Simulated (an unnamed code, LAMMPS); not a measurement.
C axis length of rhombohedral A7 Bi: levels of theory against measurement

Reference value: 11.796 Å (measured, low temperature, zero-point motion not removed, hexagonal setting; as tabulated in Arnaud et al. (2016), arXiv:1602.08959).

Task: Put these levels in order of the c axis length that they give for rhombohedral A7 Bi, smallest first: B3LYP (VWN-RPA form) (unnamed code), MEAM Bi.meam (LAMMPS), PBE (unnamed code), PBE-D3(BJ) (unnamed code).

Result: MEAM Bi.meam (11.598 Å), PBE-D3(BJ) (11.661 Å), PBE (12.195 Å), B3LYP (VWN-RPA form) (13.997 Å)

Differences against the reference: MEAM Bi.meam -1.68 %, PBE +3.38 %, PBE-D3(BJ) -1.14 %, B3LYP (VWN-RPA form) +18.7 %.

The measured value isn't corrected to a static lattice, so vibrations enter the comparison.  Density-functional levels without +SOC have no spin–orbit coupling. PBE, B3LYP (VWN-RPA form): the cell comes from a level without a dispersion term, which matters for the spacing of layers, chains or molecules. Cutoffs and k meshes differ between the levels. The unnamed code's density-functional and Hartree–Fock values are scalar-relativistic unless marked +SOC, with PAW data made under PBE.

Empirical potentials (MEAM Bi.meam) are fitted to chosen data: where that held the value shown, agreement is built in, and what lay outside the fit can be far off.

Differences are worked out from the printed values.
